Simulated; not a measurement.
## Computed properties of VPt2

VPt2:
```
CELL_PARAMETERS angstrom
     -1.34424     1.87949     4.12224
      1.34424    -1.87949     4.12224
      1.34424     1.87949    -4.12224
ATOMIC_POSITIONS crystal
  V  0.00000 0.00000 0.00000
  Pt 0.66072 0.66072 0.00000
  Pt 0.33928 0.33928 0.00000
```

Space group Immm (No. 71); conventional cell a = 2.6885 Å, b = 3.7590 Å, c = 8.2445 Å, α = β = γ = 90.00°.

Method: LDA in a plane-wave PAW code. The cell and atoms are relaxed at this level. Other levels are named where they apply.

Cell and energy:

```yaml
volume_per_atom: 13.89 Å³
density: 17.58 g/cm³
Formation energy from the elements (no fitted shifts): -0.58 eV/atom
```

Electronic structure:

```yaml
electronic_character: metallic (no gap)
Density of states at the Fermi level: 0.67 states/eV per atom (mean over ±0.08 eV)
```

Mechanics:

```yaml
Bulk modulus (Birch–Murnaghan fit): 295 GPa
Pressure derivative B′: 5.0
```

Measured values beside these (the calculation is for a static lattice, so differences also hold thermal and zero-point effects unless the basis says static lattice):

| quantity | measured | LDA | basis and source |
|---|---|---|---|
| ΔH_f (eV/atom) | -0.39 | -0.58 | room temperature; 298 K; as given in Amanda Wang, Ryan Kingsbury, Matthew McDermott et al., Scientific Reports (2021), doi:10.1038/s41598-021-94550-5 |

The workflow started from a Materials Project entry (that database holds measured and hypothetical structures alike); the Crystallography Open Database files this formula in space group No. 71, but the cells were not matched. Whether it is the stable phase at ambient conditions was not checked. The LDA relaxation kept the symmetry of its start; its stability against distortions is not shown here. No spin polarisation was allowed. Axis ratios of metals converge slowly with the k-mesh, so a and c are less sure than the volume. The references are the lowest solids computed at this level, not always the standard phases. Spin–orbit coupling is left out wherever it is not named.

Potentials: the later of the program's two PAW sets.
